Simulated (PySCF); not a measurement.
# formyl fluoride (CHFO): core binding energies at several levels of theory, part 2 of 3

PySCF 2.14.0. Atoms count from 0. Earlier steps stand in the parts before.

## 8. Core-electron binding energies: TPSS, X2C

What the job is given:

```
{"job": {"kind": "xps", "xc": "TPSS"}, "charge": 0, "multiplicity": 1}
O     -0.860472    -0.890474     0.044042
C     -0.061053    -0.026342     0.031873
F      1.248929    -0.246676     0.010633
H     -0.253469     1.065109     0.036841
```

Method: delta-SCF UKS TPSS, pcX-2 on the ionised atom, pcseg-1 elsewhere, spin-free X2C.

Standard output:

```text
ground state, core basis on atom 0 (O), 78 functions
  cycle   1  E = -213.80124716  |g| = 9.21e-01
  cycle   2  E = -212.81306788  |g| = 2.36e+00
  cycle   3  E = -213.92335683  |g| = 3.86e-01
  cycle   4  E = -213.94660402  |g| = 1.58e-01
  cycle   5  E = -213.95055654  |g| = 2.53e-02
  cycle   6  E = -213.95070228  |g| = 6.32e-03
  cycle   7  E = -213.95070986  |g| = 4.99e-04
  E(ground) = -213.95070620 Eh
hole in O 1s of atom 0
  cycle   1  E = -193.32090975  |g| = 2.23e+00
  cycle   2  E = -192.44838540  |g| = 2.52e+00
  cycle   3  E = -193.85620169  |g| = 8.63e-01
  cycle   4  E = -193.97640033  |g| = 6.40e-01
  cycle   5  E = -194.10924821  |g| = 1.17e-01
  cycle   6  E = -194.11367032  |g| = 3.85e-02
  cycle   7  E = -194.11424970  |g| = 5.00e-03
  cycle   8  E = -194.11425878  |g| = 3.17e-04
  E(ion) = -194.11423497 Eh   <S^2> = 0.7589   hole on atom = 1.000   binding energy = 539.778 eV
ground state, core basis on atom 1 (C), 78 functions
  cycle   1  E = -213.92933224  |g| = 4.33e-01
  cycle   2  E = -213.92348271  |g| = 1.90e-01
  cycle   3  E = -213.89780716  |g| = 4.11e-01
  cycle   4  E = -213.93012175  |g| = 3.48e-02
  cycle   5  E = -213.93032527  |g| = 3.47e-03
  cycle   6  E = -213.93032695  |g| = 8.43e-04
  cycle   7  E = -213.93032625  |g| = 1.84e-04
  E(ground) = -213.93040506 Eh
hole in C 1s of atom 1
  cycle   1  E = -202.52098833  |g| = 1.50e+00
  cycle   2  E = -201.24145529  |g| = 2.33e+00
  cycle   3  E = -202.66190705  |g| = 9.62e-01
  cycle   4  E = -202.84363062  |g| = 6.87e-01
  cycle   5  E = -203.00935760  |g| = 2.42e-01
  cycle   6  E = -203.02865995  |g| = 3.95e-02
  cycle   7  E = -203.02925923  |g| = 5.22e-03
  cycle   8  E = -203.02928435  |g| = 1.90e-03
  cycle   9  E = -203.02929702  |g| = 7.85e-04
  cycle  10  E = -203.02929807  |g| = 1.27e-04
  E(ion) = -203.02933065 Eh   <S^2> = 0.7753   hole on atom = 1.000   binding energy = 296.633 eV
ground state, core basis on atom 2 (F), 78 functions
  cycle   1  E = -213.97212676  |g| = 8.66e-01
  cycle   2  E = -213.97094914  |g| = 9.96e-02
  cycle   3  E = -213.96369999  |g| = 2.34e-01
  cycle   4  E = -213.97224030  |g| = 3.25e-02
  cycle   5  E = -213.97244040  |g| = 1.12e-03
  cycle   6  E = -213.97243906  |g| = 1.86e-04
  E(ground) = -213.97277722 Eh
hole in F 1s of atom 2
  cycle   1  E = -187.57140429  |g| = 2.61e+00
  cycle   2  E = -186.72818113  |g| = 2.67e+00
  cycle   3  E = -187.80973234  |g| = 1.26e+00
  cycle   4  E = -188.25804709  |g| = 7.40e-01
  cycle   5  E = -188.46281625  |g| = 5.79e-02
  cycle   6  E = -188.46360534  |g| = 3.27e-02
  cycle   7  E = -188.46404178  |g| = 8.47e-03
  cycle   8  E = -188.46407006  |g| = 1.27e-03
  cycle   9  E = -188.46407107  |g| = 1.31e-04
  E(ion) = -188.46430660 Eh   <S^2> = 0.7553   hole on atom = 1.000   binding energy = 694.121 eV
```

Run time: 1.8 s. Hardware: 1 thread of AMD EPYC 9R45, shared host; peak memory 0.31 GiB.

Binding energies by hole, beside the orbital energy of the ground state; the difference holds orbital relaxation and, for a density functional, its self-interaction error:

```csv
hole,stands for,environment,ΔSCF (eV),−ε (eV),⟨S²⟩,measured (eV)
O1s on O0,O0,carbonyl oxygen,539.78,515.1,0.759,540.10
C1s on C1,C1,carbonyl carbon,296.63,276.5,0.775,297.10
F1s on F2,F2,fluorine bonded to C,694.12,665.9,0.755,694.70
```

Measured: gas; Reference energies for non-relativistic core ionization potentials, arXiv:2604.05920.

## 9. X-ray photoelectron lines: HF, X2C

What the job is given:

```
{"job": {"kind": "xps", "xc": "HF"}, "charge": 0, "multiplicity": 1}
O     -0.860472    -0.890474     0.044042
C     -0.061053    -0.026342     0.031873
F      1.248929    -0.246676     0.010633
H     -0.253469     1.065109     0.036841
```

Method: delta-SCF UKS HF, pcX-2 on the ionised atom, pcseg-1 elsewhere, spin-free X2C.

Standard output:

```text
ground state, core basis on atom 0 (O), 78 functions
  cycle   1  E = -212.75475046  |g| = 8.08e-01
  cycle   2  E = -212.82760329  |g| = 6.13e-01
  cycle   3  E = -212.88984274  |g| = 6.14e-02
  cycle   4  E = -212.89101078  |g| = 2.94e-02
  cycle   5  E = -212.89132901  |g| = 1.04e-02
  cycle   6  E = -212.89139699  |g| = 5.02e-03
  cycle   7  E = -212.89141488  |g| = 1.22e-03
  cycle   8  E = -212.89141575  |g| = 2.07e-04
  E(ground) = -212.89141575 Eh
hole in O 1s of atom 0
  cycle   1  E = -192.27715942  |g| = 2.19e+00
  cycle   2  E = -192.77248461  |g| = 1.18e+00
  cycle   3  E = -193.06877648  |g| = 1.23e-01
  cycle   4  E = -193.07369403  |g| = 3.45e-02
  cycle   5  E = -193.07431797  |g| = 1.73e-02
  cycle   6  E = -193.07461347  |g| = 7.72e-03
  cycle   7  E = -193.07468195  |g| = 2.88e-03
  cycle   8  E = -193.07469771  |g| = 1.24e-03
  cycle   9  E = -193.07470084  |g| = 2.90e-04
  E(ion) = -193.07470084 Eh   <S^2> = 0.7726   hole on atom = 1.000   binding energy = 539.240 eV
ground state, core basis on atom 1 (C), 78 functions
  cycle   1  E = -212.87078540  |g| = 4.99e-02
  cycle   2  E = -212.87102006  |g| = 3.14e-02
  cycle   3  E = -212.87118505  |g| = 4.78e-03
  cycle   4  E = -212.87118979  |g| = 7.93e-04
  cycle   5  E = -212.87118994  |g| = 3.20e-04
  E(ground) = -212.87118994 Eh
hole in C 1s of atom 1
  cycle   1  E = -201.42958380  |g| = 1.47e+00
  cycle   2  E = -201.67904080  |g| = 9.03e-01
  cycle   3  E = -201.90471399  |g| = 2.48e-01
  cycle   4  E = -201.92700664  |g| = 6.55e-02
  cycle   5  E = -201.92991811  |g| = 3.47e-02
  cycle   6  E = -201.93191124  |g| = 3.15e-02
  cycle   7  E = -201.93453476  |g| = 3.09e-02
  cycle   8  E = -201.93358829  |g| = 3.04e-02
  cycle   9  E = -201.92183571  |g| = 2.05e-02
  cycle  10  E = -201.92183447  |g| = 1.28e-02
[... 30 cycles left out ...]
  cycle  41  E = -201.91680851  |g| = 2.11e-02
  cycle  42  E = -201.92301311  |g| = 1.16e-02
  cycle  43  E = -201.91843007  |g| = 1.49e-02
  cycle  44  E = -201.91811880  |g| = 1.61e-02
  cycle  45  E = -201.91856906  |g| = 1.44e-02
  cycle  46  E = -201.91951149  |g| = 1.10e-02
  cycle  47  E = -201.91988245  |g| = 9.91e-03
  cycle  48  E = -201.91966513  |g| = 1.05e-02
  cycle  49  E = -201.91891221  |g| = 1.31e-02
  cycle  50  E = -201.91877231  |g| = 1.36e-02
hole again with damping 0.5
  cycle   1  E = -201.42958380  |g| = 1.47e+00
  cycle   2  E = -201.67904080  |g| = 9.03e-01
  cycle   3  E = -201.92184576  |g| = 1.06e-01
  cycle   4  E = -201.92613166  |g| = 5.60e-02
  cycle   5  E = -201.92789622  |g| = 4.13e-02
  cycle   6  E = -201.93040537  |g| = 3.20e-02
  cycle   7  E = -201.93304042  |g| = 3.07e-02
  cycle   8  E = -201.93534110  |g| = 3.11e-02
  cycle   9  E = -201.93061364  |g| = 2.80e-02
  cycle  10  E = -201.92179284  |g| = 1.97e-02
[... 60 cycles left out ...]
  cycle  71  E = -201.92026438  |g| = 8.99e-03
  cycle  72  E = -201.92002734  |g| = 9.55e-03
  cycle  73  E = -201.91975243  |g| = 1.03e-02
  cycle  74  E = -201.91965237  |g| = 1.06e-02
  cycle  75  E = -201.92033857  |g| = 8.87e-03
  cycle  76  E = -201.92039618  |g| = 8.77e-03
  cycle  77  E = -201.92262764  |g| = 1.05e-02
  cycle  78  E = -201.92024767  |g| = 9.04e-03
  cycle  79  E = -201.92029879  |g| = 8.94e-03
  cycle  80  E = -201.92030305  |g| = 8.93e-03
hole again, all orbitals by overlap
  cycle   1  E = -201.42958380  |g| = 1.47e+00
  cycle   2  E = -201.67904080  |g| = 9.03e-01
  cycle   3  E = -201.92184576  |g| = 1.06e-01
  cycle   4  E = -201.92613166  |g| = 5.60e-02
  cycle   5  E = -201.92789622  |g| = 4.13e-02
  cycle   6  E = -201.93040537  |g| = 3.20e-02
  cycle   7  E = -201.93304042  |g| = 3.07e-02
  cycle   8  E = -201.93534110  |g| = 3.11e-02
  cycle   9  E = -201.93061364  |g| = 2.80e-02
  cycle  10  E = -201.92179284  |g| = 1.97e-02
[... 60 cycles left out ...]
  cycle  71  E = -201.92026438  |g| = 8.99e-03
  cycle  72  E = -201.92002734  |g| = 9.55e-03
  cycle  73  E = -201.91975243  |g| = 1.03e-02
  cycle  74  E = -201.91965237  |g| = 1.06e-02
  cycle  75  E = -201.92033857  |g| = 8.87e-03
  cycle  76  E = -201.92039618  |g| = 8.77e-03
  cycle  77  E = -201.92262764  |g| = 1.05e-02
  cycle  78  E = -201.92024767  |g| = 9.04e-03
  cycle  79  E = -201.92029879  |g| = 8.94e-03
  cycle  80  E = -201.92030305  |g| = 8.93e-03
  E(ion) = -201.92030305 Eh   <S^2> = 0.9406   hole on atom = 1.000   binding energy = 297.989 eV
ground state, core basis on atom 2 (F), 78 functions
  cycle   1  E = -212.91658256  |g| = 3.99e-02
  cycle   2  E = -212.91667505  |g| = 1.07e-02
  cycle   3  E = -212.91668813  |g| = 6.03e-03
  cycle   4  E = -212.91669364  |g| = 6.84e-04
  cycle   5  E = -212.91669382  |g| = 3.66e-04
  E(ground) = -212.91669382 Eh
hole in F 1s of atom 2
  cycle   1  E = -186.54395764  |g| = 2.56e+00
  cycle   2  E = -187.17578814  |g| = 1.20e+00
  cycle   3  E = -187.41755618  |g| = 1.39e-01
  cycle   4  E = -187.42144641  |g| = 8.32e-02
  cycle   5  E = -187.42388859  |g| = 1.32e-02
  cycle   6  E = -187.42404777  |g| = 4.99e-03
  cycle   7  E = -187.42408132  |g| = 2.27e-03
  cycle   8  E = -187.42409353  |g| = 1.85e-03
  cycle   9  E = -187.42410603  |g| = 1.74e-03
  cycle  10  E = -187.42412355  |g| = 1.69e-03
  cycle  11  E = -187.42417257  |g| = 1.59e-03
  cycle  12  E = -187.42431282  |g| = 1.36e-03
  cycle  13  E = -187.42434695  |g| = 7.53e-04
  cycle  14  E = -187.42436633  |g| = 8.86e-04
  cycle  15  E = -187.42435637  |g| = 9.73e-04
  cycle  16  E = -187.42436822  |g| = 7.21e-05
  E(ion) = -187.42436822 Eh   <S^2> = 0.8071   hole on atom = 1.000   binding energy = 693.682 eV
```

Wall time 3.7 s (1 thread of AMD EPYC 9R45, shared host); peak memory 0.31 GiB.

**What went wrong.** The run did not converge. Numbers from the part that failed are no properties of the molecule.

## 10. Core holes by ΔSCF: CAM-B3LYP, X2C

What the job is given:

```
{"job": {"kind": "xps", "xc": "CAM-B3LYP"}, "charge": 0, "multiplicity": 1}
O     -0.860472    -0.890474     0.044042
C     -0.061053    -0.026342     0.031873
F      1.248929    -0.246676     0.010633
H     -0.253469     1.065109     0.036841
```

Level: delta-SCF UKS CAM-B3LYP, pcX-2 on the ionised atom, pcseg-1 elsewhere, spin-free X2C.

Standard output:

```text
ground state, core basis on atom 0 (O), 78 functions
  cycle   1  E = -213.70264580  |g| = 9.22e-01
  cycle   2  E = -213.44995923  |g| = 1.54e+00
  cycle   3  E = -213.85869149  |g| = 1.49e-01
  cycle   4  E = -213.86172213  |g| = 6.49e-02
  cycle   5  E = -213.86237779  |g| = 7.62e-03
  cycle   6  E = -213.86239164  |g| = 2.09e-03
  cycle   7  E = -213.86239241  |g| = 5.57e-04
  cycle   8  E = -213.86239239  |g| = 8.70e-05
  E(ground) = -213.86238514 Eh
hole in O 1s of atom 0
  cycle   1  E = -193.23208195  |g| = 2.22e+00
  cycle   2  E = -193.12764174  |g| = 1.96e+00
  cycle   3  E = -193.98113219  |g| = 3.76e-01
  cycle   4  E = -194.00620255  |g| = 2.29e-01
  cycle   5  E = -194.02211134  |g| = 3.61e-02
  cycle   6  E = -194.02253668  |g| = 4.87e-03
  cycle   7  E = -194.02255628  |g| = 1.39e-03
  cycle   8  E = -194.02256003  |g| = 4.02e-04
  E(ion) = -194.02257538 Eh   <S^2> = 0.7587   hole on atom = 1.000   binding energy = 539.869 eV
ground state, core basis on atom 1 (C), 78 functions
  cycle   1  E = -213.84184927  |g| = 6.24e-02
  cycle   2  E = -213.84145154  |g| = 6.63e-02
  cycle   3  E = -213.84216151  |g| = 1.72e-02
  cycle   4  E = -213.84220857  |g| = 5.14e-03
  cycle   5  E = -213.84221331  |g| = 4.78e-04
  E(ground) = -213.84227504 Eh
hole in C 1s of atom 1
  cycle   1  E = -202.41978240  |g| = 1.49e+00
  cycle   2  E = -202.06575544  |g| = 1.67e+00
  cycle   3  E = -202.81503271  |g| = 5.50e-01
  cycle   4  E = -202.90200092  |g| = 2.20e-01
  cycle   5  E = -202.91697697  |g| = 8.76e-02
  cycle   6  E = -202.91950558  |g| = 1.07e-02
  cycle   7  E = -202.91967817  |g| = 5.82e-03
  cycle   8  E = -202.91983513  |g| = 3.40e-03
  cycle   9  E = -202.91992021  |g| = 1.62e-03
  cycle  10  E = -202.91993852  |g| = 4.25e-04
  E(ion) = -202.91998930 Eh   <S^2> = 0.7869   hole on atom = 1.000   binding energy = 297.211 eV
ground state, core basis on atom 2 (F), 78 functions
  cycle   1  E = -213.88487286  |g| = 8.82e-02
  cycle   2  E = -213.88480741  |g| = 3.73e-02
  cycle   3  E = -213.88482893  |g| = 3.44e-02
  cycle   4  E = -213.88498748  |g| = 3.69e-03
  cycle   5  E = -213.88498950  |g| = 4.44e-04
  E(ground) = -213.88512695 Eh
hole in F 1s of atom 2
  cycle   1  E = -187.48702056  |g| = 2.60e+00
  cycle   2  E = -187.53394359  |g| = 2.05e+00
  cycle   3  E = -188.26580021  |g| = 5.61e-01
  cycle   4  E = -188.31476662  |g| = 4.06e-01
  cycle   5  E = -188.37314002  |g| = 1.83e-02
  cycle   6  E = -188.37329517  |g| = 5.02e-03
  cycle   7  E = -188.37331137  |g| = 1.29e-03
  cycle   8  E = -188.37331390  |g| = 3.77e-04
  E(ion) = -188.37343488 Eh   <S^2> = 0.7554   hole on atom = 1.000   binding energy = 694.209 eV
```

Wall time 2.1 s (1 thread of AMD EPYC 9R45, shared host); peak memory 0.33 GiB.

Binding energies by hole, beside the orbital energy of the ground state; the difference holds orbital relaxation and, for a density functional, its self-interaction error:

```csv
hole,stands for,environment,ΔSCF (eV),−ε (eV),⟨S²⟩,measured (eV)
O1s on O0,O0,carbonyl oxygen,539.87,523.9,0.759,540.10
C1s on C1,C1,carbonyl carbon,297.21,284.0,0.787,297.10
F1s on F2,F2,fluorine bonded to C,694.21,675.5,0.755,694.70
```

Measured: gas; Reference energies for non-relativistic core ionization potentials, arXiv:2604.05920.

## 11. X-ray photoelectron lines: SCAN, X2C

What the job is given:

```
{"job": {"kind": "xps", "basis": "pcX-1"}, "charge": 0, "multiplicity": 1}
O     -0.860472    -0.890474     0.044042
C     -0.061053    -0.026342     0.031873
F      1.248929    -0.246676     0.010633
H     -0.253469     1.065109     0.036841
```

Method: delta-SCF UKS SCAN, pcX-1 on the ionised atom, pcseg-1 elsewhere, spin-free X2C.

Standard output:

```text
ground state, core basis on atom 0 (O), 57 functions
  cycle   1  E = -213.68641824  |g| = 8.60e-01
  cycle   2  E = -212.98036907  |g| = 2.07e+00
  cycle   3  E = -213.79574170  |g| = 3.36e-01
  cycle   4  E = -213.81322951  |g| = 1.18e-01
  cycle   5  E = -213.81538869  |g| = 1.79e-02
  cycle   6  E = -213.81544396  |g| = 6.18e-03
  cycle   7  E = -213.81545225  |g| = 1.40e-03
  cycle   8  E = -213.81545107  |g| = 1.46e-04
  E(ground) = -213.81189028 Eh
hole in O 1s of atom 0
  cycle   1  E = -193.18548800  |g| = 2.21e+00
  cycle   2  E = -192.56768222  |g| = 2.27e+00
  cycle   3  E = -193.73878872  |g| = 8.22e-01
  cycle   4  E = -193.88016281  |g| = 5.13e-01
  cycle   5  E = -193.96294437  |g| = 1.04e-01
  cycle   6  E = -193.96668575  |g| = 3.04e-02
  cycle   7  E = -193.96705193  |g| = 3.92e-03
  cycle   8  E = -193.96705925  |g| = 9.68e-04
  cycle   9  E = -193.96706009  |g| = 3.24e-04
  E(ion) = -193.96695780 Eh   <S^2> = 0.7649   hole on atom = 1.000   binding energy = 540.008 eV
ground state, core basis on atom 1 (C), 57 functions
  cycle   1  E = -213.81076150  |g| = 3.32e-02
  cycle   2  E = -213.81070496  |g| = 3.50e-02
  cycle   3  E = -213.81093246  |g| = 1.26e-02
  cycle   4  E = -213.81095557  |g| = 5.29e-03
  cycle   5  E = -213.81095910  |g| = 3.24e-03
  cycle   6  E = -213.81096136  |g| = 4.69e-05
  E(ground) = -213.81029504 Eh
hole in C 1s of atom 1
  cycle   1  E = -202.38947664  |g| = 1.48e+00
  cycle   2  E = -201.35047871  |g| = 2.13e+00
  cycle   3  E = -202.55923321  |g| = 9.14e-01
  cycle   4  E = -202.75963575  |g| = 5.87e-01
  cycle   5  E = -202.87990647  |g| = 2.05e-01
  cycle   6  E = -202.89356698  |g| = 3.65e-02
  cycle   7  E = -202.89419255  |g| = 7.39e-03
  cycle   8  E = -202.89432639  |g| = 5.06e-03
  cycle   9  E = -202.89445386  |g| = 3.66e-03
  cycle  10  E = -202.89453404  |g| = 1.97e-03
  cycle  11  E = -202.89455063  |g| = 5.45e-04
  cycle  12  E = -202.89455108  |g| = 2.57e-04
  E(ion) = -202.89400340 Eh   <S^2> = 0.8299   hole on atom = 1.000   binding energy = 297.047 eV
ground state, core basis on atom 2 (F), 57 functions
  cycle   1  E = -213.80929294  |g| = 5.40e-02
  cycle   2  E = -213.80840836  |g| = 8.08e-02
  cycle   3  E = -213.80958202  |g| = 2.97e-02
  cycle   4  E = -213.80973862  |g| = 9.25e-03
  cycle   5  E = -213.80975257  |g| = 3.74e-03
  cycle   6  E = -213.80975340  |g| = 1.28e-04
  E(ground) = -213.81127379 Eh
hole in F 1s of atom 2
  cycle   1  E = -187.42037484  |g| = 2.57e+00
  cycle   2  E = -186.82092996  |g| = 2.42e+00
  cycle   3  E = -187.72920604  |g| = 1.15e+00
  cycle   4  E = -188.14188346  |g| = 6.07e-01
  cycle   5  E = -188.28005121  |g| = 5.33e-02
  cycle   6  E = -188.28086619  |g| = 1.92e-02
  cycle   7  E = -188.28102610  |g| = 3.46e-03
  cycle   8  E = -188.28103221  |g| = 6.61e-04
  cycle   9  E = -188.28103226  |g| = 1.81e-04
  E(ion) = -188.28898447 Eh   <S^2> = 0.7574   hole on atom = 1.000   binding energy = 694.497 eV
```

Run time: 1.3 s. Hardware: 1 thread of AMD EPYC 9R45, shared host; peak memory 0.33 GiB.

The holes in one table. −ε is the ground-state orbital energy:

```csv
hole,stands for,environment,ΔSCF (eV),−ε (eV),⟨S²⟩,measured (eV)
O1s on O0,O0,carbonyl oxygen,540.01,517.3,0.765,540.10
C1s on C1,C1,carbonyl carbon,297.05,278.4,0.830,297.10
F1s on F2,F2,fluorine bonded to C,694.50,667.6,0.757,694.70
```

Measured: gas; Reference energies for non-relativistic core ionization potentials, arXiv:2604.05920.

## 12. Core holes by ΔSCF: SCAN, X2C

What the job is given:

```
{"job": {"kind": "xps", "basis": "cc-pCVTZ"}, "charge": 0, "multiplicity": 1}
O     -0.860472    -0.890474     0.044042
C     -0.061053    -0.026342     0.031873
F      1.248929    -0.246676     0.010633
H     -0.253469     1.065109     0.036841
```

Level: delta-SCF UKS SCAN, cc-pCVTZ on the ionised atom, pcseg-1 elsewhere, spin-free X2C.

Standard output:

```text
ground state, core basis on atom 0 (O), 76 functions
  cycle   1  E = -213.72446934  |g| = 8.73e-01
  cycle   2  E = -212.97552617  |g| = 2.13e+00
  cycle   3  E = -213.83789773  |g| = 3.40e-01
  cycle   4  E = -213.85539798  |g| = 1.26e-01
  cycle   5  E = -213.85788028  |g| = 1.85e-02
  cycle   6  E = -213.85793687  |g| = 7.08e-03
  cycle   7  E = -213.85794715  |g| = 1.51e-03
  cycle   8  E = -213.85794778  |g| = 1.71e-04
  E(ground) = -213.85426572 Eh
hole in O 1s of atom 0
  cycle   1  E = -193.22116153  |g| = 2.21e+00
  cycle   2  E = -192.59122791  |g| = 2.29e+00
  cycle   3  E = -193.78313895  |g| = 8.19e-01
  cycle   4  E = -193.91578350  |g| = 5.32e-01
  cycle   5  E = -194.00525407  |g| = 1.07e-01
  cycle   6  E = -194.00916064  |g| = 3.09e-02
  cycle   7  E = -194.00953608  |g| = 4.27e-03
  cycle   8  E = -194.00954395  |g| = 1.07e-03
  cycle   9  E = -194.00954525  |g| = 3.65e-04
  E(ion) = -194.00894862 Eh   <S^2> = 0.7660   hole on atom = 1.000   binding energy = 540.019 eV
ground state, core basis on atom 1 (C), 76 functions
  cycle   1  E = -213.83855105  |g| = 6.24e-02
  cycle   2  E = -213.83498513  |g| = 1.50e-01
  cycle   3  E = -213.83922243  |g| = 1.32e-02
  cycle   4  E = -213.83924950  |g| = 4.62e-03
  cycle   5  E = -213.83925253  |g| = 1.01e-03
  cycle   6  E = -213.83925176  |g| = 1.62e-04
  E(ground) = -213.83871857 Eh
hole in C 1s of atom 1
  cycle   1  E = -202.41824080  |g| = 1.48e+00
  cycle   2  E = -201.35979283  |g| = 2.16e+00
  cycle   3  E = -202.59840238  |g| = 9.07e-01
  cycle   4  E = -202.79221070  |g| = 5.81e-01
  cycle   5  E = -202.90770785  |g| = 2.18e-01
  cycle   6  E = -202.92325101  |g| = 3.65e-02
  cycle   7  E = -202.92387916  |g| = 8.24e-03
  cycle   8  E = -202.92402578  |g| = 5.50e-03
  cycle   9  E = -202.92415526  |g| = 3.85e-03
  cycle  10  E = -202.92423475  |g| = 1.95e-03
  cycle  11  E = -202.92424746  |g| = 5.97e-04
  cycle  12  E = -202.92424908  |g| = 1.75e-04
  E(ion) = -202.92371082 Eh   <S^2> = 0.8305   hole on atom = 1.000   binding energy = 297.012 eV
ground state, core basis on atom 2 (F), 76 functions
  cycle   1  E = -213.86745887  |g| = 5.90e-02
  cycle   2  E = -213.86494530  |g| = 1.34e-01
  cycle   3  E = -213.86793433  |g| = 1.35e-02
  cycle   4  E = -213.86796245  |g| = 7.11e-03
  cycle   5  E = -213.86796992  |g| = 1.12e-03
  cycle   6  E = -213.86797082  |g| = 2.06e-04
  E(ground) = -213.86981596 Eh
hole in F 1s of atom 2
  cycle   1  E = -187.47087130  |g| = 2.57e+00
  cycle   2  E = -186.86835852  |g| = 2.43e+00
  cycle   3  E = -187.79328064  |g| = 1.15e+00
  cycle   4  E = -188.19150825  |g| = 6.30e-01
  cycle   5  E = -188.34036092  |g| = 5.48e-02
  cycle   6  E = -188.34122653  |g| = 1.96e-02
  cycle   7  E = -188.34139475  |g| = 3.69e-03
  cycle   8  E = -188.34140039  |g| = 7.89e-04
  cycle   9  E = -188.34140086  |g| = 2.06e-04
  E(ion) = -188.34974108 Eh   <S^2> = 0.7578   hole on atom = 1.000   binding energy = 694.437 eV
```

It took 1.7 s on 1 thread of AMD EPYC 9R45, shared host; peak memory 0.33 GiB.

Binding energies by hole, beside the orbital energy of the ground state; the difference holds orbital relaxation and, for a density functional, its self-interaction error:

```csv
hole,stands for,environment,ΔSCF (eV),−ε (eV),⟨S²⟩,measured (eV)
O1s on O0,O0,carbonyl oxygen,540.02,517.5,0.766,540.10
C1s on C1,C1,carbonyl carbon,297.01,278.4,0.830,297.10
F1s on F2,F2,fluorine bonded to C,694.44,667.8,0.758,694.70
```

Measured: gas; Reference energies for non-relativistic core ionization potentials, arXiv:2604.05920.

(Part 2 of 3 ends here.)
